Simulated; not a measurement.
**C₂H₄OS: single points with varied inputs**

Aim: run C₂H₄OS under a spread of inputs, and see what each costs and gives.

Method: the settings change from run to run; program: unnamed code, Gaussian basis.

## 1. The molecule

The geometry comes from an earlier relaxation with PBE0-D4 in a triple-zeta def2 set; it is a stationary point, not always the lowest conformer.

SMILES `OCC=S`, 8 atoms, charge 0, spin multiplicity 1.

Atoms are counted from 1 here; the program's logs count them from 0.

Bond lengths: O1–C2 1.384 Å, O1–H5 0.973 Å, C2–C3 1.484 Å, C2–H6 1.104 Å, C2–H7 1.104 Å, C3–S4 1.609 Å, C3–H8 1.092 Å. Angles: C2–O1–H5 106.4°, O1–C2–C3 115.3°, O1–C2–H6 110.9°, O1–C2–H7 110.9°, C3–C2–H6 107.0°, C3–C2–H7 107.0°, H6–C2–H7 105.3°, C2–C3–S4 123.9°, C2–C3–H8 114.9°, S4–C3–H8 121.2°.

## 2. r2SCAN0/def2-TZVPP

Options: unrestricted orbitals, density fitting with def2-universal-jkfit, a point charge of 1.00 e beside it, D3(BJ) dispersion.

Contents of in.yaml:

```yaml
crystal:
  periodic: [false, false, false]
  atoms:
    - {symbol: O, position_ang: [-1.055501, 0.870155, 0.630525]}
    - {symbol: C, position_ang: [0.245154, 0.476736, 0.370503]}
    - {symbol: C, position_ang: [0.384368, -0.699241, -0.524529]}
    - {symbol: S, position_ang: [-0.861023, -1.489536, -1.168447]}
    - {symbol: H, position_ang: [-1.631660, 0.256114, 0.142517]}
    - {symbol: H, position_ang: [0.777111, 0.234025, 1.306623]}
    - {symbol: H, position_ang: [0.820916, 1.299717, -0.087153]}
    - {symbol: H, position_ang: [1.412736, -1.005069, -0.725938]}
basis:
  gaussian: {orbitals: def2-TZVPP, fitting: {mean_field: def2-universal-jkfit}, point_charges: [{charge: 1.00, position_ang: [5.078, -0.390, -0.498]}]}
magnetization: {spin_polarized: true, initial_magnetization: 0}
hamiltonian: {xc: {name: r2SCAN0}, dispersion: d3bj}
```

The run is started by

```bash
$ dft run in.yaml --threads 2 --pin off --events-out ev --progress --plain --max-ram 4352MiB
```

Output:

```text
Warning: the engine holds no damping parameters fitted to this dispersion correction and functional, so the run takes those fitted to r2scan0 beside the three-body term, which d3bj leaves out (hamiltonian.dispersion, under Limitations)
Functional definition: r2SCAN0
  name "r2SCAN0"
  cite "Bursch, Neugebauer, Ehlert & Grimme, J. Chem. Phys. 156, 134105 (2022) doi:10.1063/5.0086040"
  cite "Furness, Kaplan, Ning, Perdew & Sun, J. Phys. Chem. Lett. 11, 8208 (2020) doi:10.1021/acs.jpclett.0c02405"
  cite "Furness, Kaplan, Ning, Perdew & Sun, J. Phys. Chem. Lett. 11, 9248 (2020) doi:10.1021/acs.jpclett.0c03077"
  parent r2scan
  parameter a = 0.25
  parameter k0 = 0.174
  parameter k1 = 0.065
  parameter a1 = 4.9479
  exchange = (1 - a)*r2scan_x(k0 = k0, k1 = k1, a1 = a1) + a*exact_x
  correlation = r2scan_c
427 factors; integrals over basis functions are off by at most 1.3e0 eV
mean field evaluation 1: about -15012.0936 eV, gradient 3.9e1 eV
mean field evaluation 2: about -15002.8821 eV, gradient 5.8e1 eV
mean field evaluation 4: about -15018.7915 eV, gradient 3.9e0 eV
mean field evaluation 8: about -15018.8597 eV, gradient 6.6e-2 eV
mean field evaluation 16: about -15018.8597 eV, gradient 7.5e-6 eV
mean field -15018.85973039 eV, -551.9329149431 hartree, gradient 7.5e-6 eV, S^2 0.000000; 1 other end points of the search recorded, 0 dependent functions left out
reference -15018.85973914 eV, -551.9329152646 hartree; 20, 20 occupied and 171, 171 virtual orbitals, 427 factors
Total energy: -15018.90722355 eV, -551.9346602844 hartree
```

Run time: 8 s. Hardware: 2 threads of Arm Neoverse V1, shared host; peak memory 0.33 GiB.

⟨S²⟩ 0.000.

## 3. SVWN5/def2-mTZVP

Edit in.yaml of step 2 so:

```diff
@@ -12,4 +12,3 @@
 basis:
-  gaussian: {orbitals: def2-TZVPP, fitting: {mean_field: def2-universal-jkfit}, point_charges: [{charge: 1.00, position_ang: [5.078, -0.390, -0.498]}]}
-magnetization: {spin_polarized: true, initial_magnetization: 0}
-hamiltonian: {xc: {name: r2SCAN0}, dispersion: d3bj}
+  gaussian: {orbitals: def2-mTZVP}
+hamiltonian: {xc: {name: SVWN5}}
```

Launched as before.

Output:

```text
Functional definition: SVWN5
  name "SVWN5"
  cite "Dirac, Proc. Camb. Phil. Soc. 26, 376 (1930) doi:10.1017/S0305004100016108"
  cite "Slater, Phys. Rev. 81, 385 (1951) doi:10.1103/PhysRev.81.385"
  cite "Vosko, Wilk & Nusair, Can. J. Phys. 58, 1200 (1980) doi:10.1139/p80-159"
  exchange = slater_x
  correlation = vwn5_c
922 factors; their error is unknown
mean field evaluation 1: about -14937.1284 eV, gradient 7.9e1 eV
mean field evaluation 2: about -14891.6391 eV, gradient 1.5e2 eV
mean field evaluation 4: about -14950.1217 eV, gradient 1.9e1 eV
mean field evaluation 8: about -14950.8473 eV, gradient 1.8e-1 eV
mean field evaluation 16: about -14950.8083 eV, gradient 5.4e-4 eV
mean field -14950.80834245 eV, -549.4320725631 hartree, gradient 5.4e-5 eV, S^2 0.000000; 0 other end points of the search recorded, 0 dependent functions left out
reference -14950.80837553 eV, -549.4320737789 hartree; 20, 20 occupied and 76, 76 virtual orbitals, 922 factors
Total energy: -14950.80837553 eV, -549.4320737789 hartree
```

Wall time 0.7 s (2 threads of Arm Neoverse V1, shared host).

## 4. wPBEh/def2-TZVP

Edit in.yaml of step 3 so:

```diff
@@ -12,3 +12,4 @@
 basis:
-  gaussian: {orbitals: def2-mTZVP}
-hamiltonian: {xc: {name: SVWN5}}
+  gaussian: {orbitals: def2-TZVP}
+hamiltonian: {xc: {name: wPBEh}}
+output: {forces: true}
```

Launched as before.

Output (excerpt; [...] marks lines left out):

```text
Functional definition: wPBEh
  name "wPBEh"
  cite "Heyd, Scuseria & Ernzerhof, J. Chem. Phys. 118, 8207 (2003) doi:10.1063/1.1564060"
  cite "Krukau, Vydrov, Izmaylov & Scuseria, J. Chem. Phys. 125, 224106 (2006) doi:10.1063/1.2404663"
  cite "Heyd & Scuseria, J. Chem. Phys. 120, 7274 (2004) doi:10.1063/1.1668634"
  cite "Ernzerhof & Perdew, J. Chem. Phys. 109, 3313 (1998) doi:10.1063/1.476928"
  cite "Perdew, Burke & Ernzerhof, Phys. Rev. Lett. 77, 3865 (1996) doi:10.1103/PhysRevLett.77.3865"
  parent pbe
[...]
958 factors; their error is unknown
74 factors; integrals over basis functions are off by at most 3.9e-7 eV
[...]
mean field -15015.07600528 eV, -551.7938656099 hartree, gradient 2.6e-5 eV, S^2 0.000000; 0 other end points of the search recorded, 0 dependent functions left out
[...]
reference -15015.07603973 eV, -551.7938668760 hartree; 20, 20 occupied and 134, 134 virtual orbitals, 958 factors
Total energy: -15015.07603973 eV, -551.7938668760 hartree
Atom 0 at    -1.055501     0.870155     0.630525 Å, force    -0.016198     0.005200     0.003286 eV/Å
Atom 1 at     0.245154     0.476736     0.370503 Å, force     0.038492    -0.002157    -0.000732 eV/Å
Atom 2 at     0.384368    -0.699241    -0.524529 Å, force     0.020580     0.005364     0.005050 eV/Å
Atom 3 at    -0.861023    -1.489536    -1.168447 Å, force    -0.014579    -0.022817    -0.017838 eV/Å
Atom 4 at    -1.631660     0.256114     0.142517 Å, force    -0.014504     0.007301     0.005102 eV/Å
Atom 5 at     0.777111     0.234025     1.306623 Å, force    -0.002487     0.006640    -0.005321 eV/Å
Atom 6 at     0.820916     1.299717    -0.087153 Å, force    -0.003152    -0.003010     0.008103 eV/Å
Atom 7 at     1.412736    -1.005069    -0.725938 Å, force    -0.008151     0.003478     0.002350 eV/Å
Dipole moment:     0.432949    -0.029789    -0.009181 e Å
```

It took 2.9 s on 2 threads of Arm Neoverse V1, shared host; peak memory 0.3 GiB.

Largest force 0.039 eV/Å, dipole 2.08 D.

## 5. wB97M-V/ANO-RCC-VTZP

Edit in.yaml of step 4 so:

```diff
@@ -12,4 +12,4 @@
 basis:
-  gaussian: {orbitals: def2-TZVP}
-hamiltonian: {xc: {name: wPBEh}}
+  gaussian: {orbitals: ANO-RCC-VTZP}
+hamiltonian: {xc: {name: wB97M-V}}
 output: {forces: true}
```

The command is unchanged.

Output (excerpt; [...] marks lines left out):

```text
Functional definition: wB97M-V
  name "wB97M-V"
  cite "Mardirossian & Head-Gordon, J. Chem. Phys. 144, 214110 (2016) doi:10.1063/1.4952647"
  cite "Becke, J. Chem. Phys. 107, 8554 (1997) doi:10.1063/1.475007"
  cite "Vydrov & Van Voorhis, J. Chem. Phys. 133, 244103 (2010) doi:10.1063/1.3521275"
  # Of w^i u^j: cxij and so on, Table III.
[...]
  gx(w, u) = 1 - cx + cx01*u + cx10*w
  gss(w, u) = css00 + css04*u^4 + css10*w + css20*w^2 + css43*w^4*u^3
  gos(w, u) = cos00 + cos10*w + (cos20 + cos21*u)*w^2 + (cos60 + cos61*u)*w^6
[...]
      + integral(e_c_pw_mod_opposite_spin*gos(b97_w_opposite, b97_u_opposite)) + vv10(b, c)
1212 factors; their error is unknown
316 factors; integrals over basis functions are off by at most 1.7e-5 eV
[...]
mean field -15052.61239907 eV, -553.1733026386 hartree, gradient 5.0e-5 eV, S^2 0.000000; 0 other end points of the search recorded, 0 dependent functions left out
[...]
reference -15052.61247961 eV, -553.1733055987 hartree; 20, 20 occupied and 160, 160 virtual orbitals, 1212 factors
Total energy: -15052.61247961 eV, -553.1733055987 hartree
Relativity: scalar
Atom 0 at    -1.055501     0.870155     0.630525 Å, force    -0.363648    -0.032844    -0.036765 eV/Å
Atom 1 at     0.245154     0.476736     0.370503 Å, force     0.552781     0.158373     0.138147 eV/Å
Atom 2 at     0.384368    -0.699241    -0.524529 Å, force     0.062114    -0.185432    -0.139548 eV/Å
Atom 3 at    -0.861023    -1.489536    -1.168447 Å, force     0.049906    -0.033422    -0.023912 eV/Å
Atom 4 at    -1.631660     0.256114     0.142517 Å, force     0.008079     0.126645     0.097125 eV/Å
Atom 5 at     0.777111     0.234025     1.306623 Å, force    -0.088897     0.027565    -0.107483 eV/Å
Atom 6 at     0.820916     1.299717    -0.087153 Å, force    -0.094153    -0.093413     0.051588 eV/Å
Atom 7 at     1.412736    -1.005069    -0.725938 Å, force    -0.126181     0.032529     0.020847 eV/Å
Dipole moment:     0.442108    -0.040470    -0.017062 e Å
```

Wall time 23 s (2 threads of Arm Neoverse V1, shared host); peak memory 0.62 GiB.

Largest force 0.591 eV/Å, dipole 2.13 D.

## 6. CCSD(T)/STO-3G

This run has finite nuclei, 4 DIIS vectors.

Edit in.yaml of step 5 so:

```diff
@@ -12,4 +12,4 @@
 basis:
-  gaussian: {orbitals: ANO-RCC-VTZP}
-hamiltonian: {xc: {name: wB97M-V}}
-output: {forces: true}
+  gaussian: {orbitals: STO-3G, nuclear_model: gaussian}
+hamiltonian: {xc: {name: HF}}
+correlation: {method: ccsd_t, diis_vectors: 4}
```

Launched as before.

Output (excerpt; [...] marks lines left out):

```text
Functional definition: HF
  name "HF"
  cite "Fock, Z. Phys. 61, 126 (1930) doi:10.1007/BF01340294"
  parent pbe
[...]
365 factors; integrals over basis functions are off by at most 4.7e-5 eV
[...]
mean field -14805.19883938 eV, -544.0810220229 hartree, gradient 1.6e-6 eV, S^2 0.000000; 0 other end points of the search recorded, 0 dependent functions left out; unrestricted orbitals would lower it
8 core orbitals not correlated: weight in the atoms' cores, before any rotation towards them, 1.000 or more for the frozen orbitals, at most 0.000 for the correlated occupied ones
reference -14805.19883938 eV, -544.0810220229 hartree; 12, 12 occupied and 8, 8 virtual orbitals, 365 factors
second order -5.16454789 eV of doubles, -0.00000000 eV of singles
cycle   1  -5.88307266 eV  change   -7.2e-1 eV  update   8.7e-2
[...]
cycle  11  -6.38410496 eV  change   -1.9e-5 eV  update   6.1e-6
perturbative correction -0.07827311 eV, -0.0028764836 hartree
Total energy: -14811.66121744 eV, -544.3185100364 hartree
```

Run time: 0.25 s. Hardware: 2 threads of Arm Neoverse V1, shared host.

T1 0.010.

## 7. PBE/cc-pVDZ

Options: unrestricted orbitals.

Edit in.yaml of step 6 so:

```diff
@@ -12,4 +12,5 @@
 basis:
-  gaussian: {orbitals: STO-3G, nuclear_model: gaussian}
-hamiltonian: {xc: {name: HF}}
-correlation: {method: ccsd_t, diis_vectors: 4}
+  gaussian: {orbitals: cc-pVDZ}
+magnetization: {spin_polarized: true, initial_magnetization: 0}
+hamiltonian: {xc: {name: PBE}}
+output: {forces: true}
```

Launched as before.

Output (excerpt; [...] marks lines left out):

```text
Functional definition: PBE
  name "PBE"
  cite "Perdew, Burke & Ernzerhof, Phys. Rev. Lett. 77, 3865 (1996) doi:10.1103/PhysRevLett.77.3865"
  parent pbe
[...]
978 factors; their error is unknown
[...]
mean field -15011.31413399 eV, -551.6556193900 hartree, gradient 3.0e-5 eV, S^2 0.000000; 0 other end points of the search recorded, 0 dependent functions left out
[...]
reference -15011.31416164 eV, -551.6556204062 hartree; 20, 20 occupied and 60, 60 virtual orbitals, 978 factors
Total energy: -15011.31416164 eV, -551.6556204062 hartree
Atom 0 at    -1.055501     0.870155     0.630525 Å, force    -0.028246     0.833332     0.636549 eV/Å
Atom 1 at     0.245154     0.476736     0.370503 Å, force    -0.571203    -0.185067    -0.159674 eV/Å
Atom 2 at     0.384368    -0.699241    -0.524529 Å, force     0.679031     0.445206     0.362270 eV/Å
Atom 3 at    -0.861023    -1.489536    -1.168447 Å, force    -1.081786    -0.618979    -0.507613 eV/Å
Atom 4 at    -1.631660     0.256114     0.142517 Å, force    -0.360412    -0.588401    -0.461606 eV/Å
Atom 5 at     0.777111     0.234025     1.306623 Å, force     0.367628    -0.114445     0.468179 eV/Å
Atom 6 at     0.820916     1.299717    -0.087153 Å, force     0.388982     0.410570    -0.217824 eV/Å
Atom 7 at     1.412736    -1.005069    -0.725938 Å, force     0.606005    -0.182216    -0.120281 eV/Å
Dipole moment:     0.381516     0.015811     0.024080 e Å
```

Wall time 2 s (2 threads of Arm Neoverse V1, shared host).

Largest force 1.346 eV/Å, dipole 1.84 D, ⟨S²⟩ 0.000.

## 8. wPBEh/def2-SVP

Set apart from the defaults: density fitting with cc-pVTZ-jkfit, high accuracy.

Edit in.yaml of step 7 so:

```diff
@@ -12,5 +12,4 @@
 basis:
-  gaussian: {orbitals: cc-pVDZ}
-magnetization: {spin_polarized: true, initial_magnetization: 0}
-hamiltonian: {xc: {name: PBE}}
-output: {forces: true}
+  gaussian: {orbitals: def2-SVP, fitting: {mean_field: cc-pVTZ-jkfit}}
+hamiltonian: {xc: {name: wPBEh}}
+accuracy: high
```

Launched as before.

Output (excerpt; [...] marks lines left out):

```text
Functional definition: wPBEh
  name "wPBEh"
  cite "Heyd, Scuseria & Ernzerhof, J. Chem. Phys. 118, 8207 (2003) doi:10.1063/1.1564060"
  cite "Krukau, Vydrov, Izmaylov & Scuseria, J. Chem. Phys. 125, 224106 (2006) doi:10.1063/1.2404663"
  cite "Heyd & Scuseria, J. Chem. Phys. 120, 7274 (2004) doi:10.1063/1.1668634"
  cite "Ernzerhof & Perdew, J. Chem. Phys. 109, 3313 (1998) doi:10.1063/1.476928"
  cite "Perdew, Burke & Ernzerhof, Phys. Rev. Lett. 77, 3865 (1996) doi:10.1103/PhysRevLett.77.3865"
  parent pbe
[...]
478 factors; integrals over basis functions are off by at most 1.4e-1 eV
478 factors; integrals over basis functions are off by at most 2.1e-10 eV
[...]
mean field -15006.48130737 eV, -551.4780162875 hartree, gradient 1.0e-7 eV, S^2 0.000000; 0 other end points of the search recorded, 0 dependent functions left out
reference -15006.48131011 eV, -551.4780163883 hartree; 20, 20 occupied and 60, 60 virtual orbitals, 478 factors
Total energy: -15006.48131011 eV, -551.4780163883 hartree
```

It took 2.2 s on 2 threads of Arm Neoverse V1, shared host.

## 9. wPBEh/x2c-TZVPPall

Set apart from the defaults: atoms shaken by 0.08 Å, a grid of angular degree 23, relativity set to scalar, high accuracy, the search for lower states set to off.

Contents of in.yaml:

```yaml
crystal:
  periodic: [false, false, false]
  atoms:
    - {symbol: O, position_ang: [-1.131338, 0.964491, 0.675601]}
    - {symbol: C, position_ang: [0.241642, 0.597880, 0.432397]}
    - {symbol: C, position_ang: [0.263519, -0.749716, -0.461809]}
    - {symbol: S, position_ang: [-0.952528, -1.508772, -1.379586]}
    - {symbol: H, position_ang: [-1.557355, 0.324423, 0.130196]}
    - {symbol: H, position_ang: [0.736245, 0.394546, 1.343383]}
    - {symbol: H, position_ang: [0.863717, 1.162265, 0.002303]}
    - {symbol: H, position_ang: [1.483101, -0.943711, -0.752854]}
basis:
  gaussian: {orbitals: x2c-TZVPPall, final_grid: {core_spheres: 8, valence_spheres: 7, degree: 23}}
hamiltonian: {xc: {name: wPBEh}, pseudopotentials: {relativity: scalar}}
accuracy: high
scf: {lower_state_search: off}
output: {forces: true}
```

Same command.

Output (excerpt; [...] marks lines left out):

```text
Functional definition: wPBEh
  name "wPBEh"
  cite "Heyd, Scuseria & Ernzerhof, J. Chem. Phys. 118, 8207 (2003) doi:10.1063/1.1564060"
  cite "Krukau, Vydrov, Izmaylov & Scuseria, J. Chem. Phys. 125, 224106 (2006) doi:10.1063/1.2404663"
  cite "Heyd & Scuseria, J. Chem. Phys. 120, 7274 (2004) doi:10.1063/1.1668634"
  cite "Ernzerhof & Perdew, J. Chem. Phys. 109, 3313 (1998) doi:10.1063/1.476928"
  cite "Perdew, Burke & Ernzerhof, Phys. Rev. Lett. 77, 3865 (1996) doi:10.1103/PhysRevLett.77.3865"
  parent pbe
[...]
3318 factors; integrals over basis functions are off by at most 3.7e-9 eV
96 factors; integrals over basis functions are off by at most 1.3e-9 eV
[...]
mean field -15045.30716779 eV, -552.9048403406 hartree, gradient 3.9e-8 eV, S^2 0.000000; 0 other end points of the search recorded, 0 dependent functions left out
[...]
Total energy: -15045.30717189 eV, -552.9048404913 hartree
Relativity: scalar
Atom 0 at    -1.131338     0.964491     0.675601 Å, force     2.524013     0.857041     0.082372 eV/Å
Atom 1 at     0.241642     0.597880     0.432397 Å, force    -6.903401    -7.351950     1.951967 eV/Å
Atom 2 at     0.263519    -0.749716    -0.461809 Å, force     2.255772     0.658597    -2.033566 eV/Å
Atom 3 at    -0.952528    -1.508772    -1.379586 Å, force     2.308405     1.721806     2.455172 eV/Å
Atom 4 at    -1.557355     0.324423     0.130196 Å, force    -1.250386    -0.593193    -0.681088 eV/Å
Atom 5 at     0.736245     0.394546     1.343383 Å, force     0.366070    -0.687926     1.500438 eV/Å
Atom 6 at     0.863717     1.162265     0.002303 Å, force     4.101953     5.419498    -4.168685 eV/Å
Atom 7 at     1.483101    -0.943711    -0.752854 Å, force    -3.402426    -0.023872     0.893389 eV/Å
Dipole moment:     0.470806    -0.017776    -0.016159 e Å
Checks for a lower state left out: stability, starts, cluster_reference, orbital_swaps, neighbouring_geometries, increment
```

It took 15 s on 2 threads of Arm Neoverse V1, shared host; peak memory 0.91 GiB.

Largest force 10.272 eV/Å, dipole 2.26 D.

## 10. B97M-V/6-31G*

Set apart from the defaults: charge +1, multiplicity 2, restricted open-shell orbitals, coordinates scaled by 0.96.

Contents of in.yaml:

```yaml
crystal:
  periodic: [false, false, false]
  atoms:
    - {symbol: O, position_ang: [-1.013281, 0.835349, 0.605304]}
    - {symbol: C, position_ang: [0.235348, 0.457667, 0.355683]}
    - {symbol: C, position_ang: [0.368993, -0.671271, -0.503548]}
    - {symbol: S, position_ang: [-0.826582, -1.429955, -1.121709]}
    - {symbol: H, position_ang: [-1.566394, 0.245869, 0.136816]}
    - {symbol: H, position_ang: [0.746026, 0.224664, 1.254358]}
    - {symbol: H, position_ang: [0.788080, 1.247728, -0.083667]}
    - {symbol: H, position_ang: [1.356226, -0.964867, -0.696901]}
basis:
  gaussian: {orbitals: "6-31G*"}
total_charge: 1
magnetization: {spin_polarized: false, initial_magnetization: 1}
hamiltonian: {xc: {name: B97M-V}}
```

Launched as before.

Output (excerpt; [...] marks lines left out):

```text
Functional definition: B97M-V
  name "B97M-V"
  cite "Mardirossian & Head-Gordon, J. Chem. Phys. 142, 074111 (2015) doi:10.1063/1.4907719"
  cite "Becke, J. Chem. Phys. 107, 8554 (1997) doi:10.1063/1.475007"
  cite "Vydrov & Van Voorhis, J. Chem. Phys. 133, 244103 (2010) doi:10.1063/1.3521275"
  # Of w^i u^j: cxij and so on, Table III.
[...]
  gx(w, u) = cx00 + cx01*u + cx02*u^2 + (cx10 + cx11*u)*w
  gss(w, u) = css00 + css02*u^2 + css10*w + (css32*w^3 + css42*w^4)*u^2
  gos(w, u) = cos00 + cos01*u + cos03*u^3 + cos10*w + cos32*w^3*u^2
[...]
      + integral(e_c_pw_mod_opposite_spin*gos(b97_w_opposite, b97_u_opposite)) + vv10(b, c)
855 factors; their error is unknown
[...]
mean field -15006.74317205 eV, -551.4876396371 hartree, gradient 3.0e-6 eV, S^2 0.750000; 4 other end points of the search recorded, 0 dependent functions left out
reference -15006.74320722 eV, -551.4876409296 hartree; 20, 19 occupied and 52, 53 virtual orbitals, 855 factors
Total energy: -15006.74320722 eV, -551.4876409296 hartree
```

It took 34 s on 2 threads of Arm Neoverse V1, shared host; peak memory 0.28 GiB.

## 11. The runs in one table

```csv
level,charge,multiplicity,geometry,functions,energy (eV),time
r2SCAN0/def2-TZVPP,0,1,"relaxed, point charge",191,-15018.907,8 s
SVWN5/def2-mTZVP,0,1,relaxed,96,-14950.808,0.7 s
wPBEh/def2-TZVP,0,1,relaxed,154,-15015.076,2.9 s
wB97M-V/ANO-RCC-VTZP,0,1,relaxed,180,-15052.612,23 s
CCSD(T)/STO-3G,0,1,relaxed,28,-14811.661,0.25 s
PBE/cc-pVDZ,0,1,relaxed,80,-15011.314,2 s
wPBEh/def2-SVP,0,1,relaxed,80,-15006.481,2.2 s
wPBEh/x2c-TZVPPall,0,1,shaken,191,-15045.307,15 s
B97M-V/6-31G*,1,2,scaled,72,-15006.743,34 s
```

## 12. What came out

| quantity | value |
| --- | --- |
| runs | 9 |
| quickest | CCSD(T)/STO-3G, 0.25 s |
| slowest | B97M-V/6-31G*, 34 s |
| spread of total energies, same state and geometry | 241.0 eV |
| dipole, same state and geometry | 1.84 to 2.13 D |

**Reading.** B97M-V/6-31G* took 134 times as long as CCSD(T)/STO-3G. The jobs differ in tasks and options as well as level. The totals spread over 241 eV; they can't be compared across methods or bases. Some of these runs are scalar-relativistic and others not, which shifts the totals of all-electron atoms past neon by eV; core potentials, where a basis has them, take the core out of the total altogether. At the PBE0-D4/def2-TZVP geometry and in the same state, runs without warnings or point charges leave forces up to 1.35 eV/Å (PBE/cc-pVDZ), against 10.3 eV/Å where the atoms were moved. At that geometry and state the dipole changes by 16 % between the lowest and highest value.
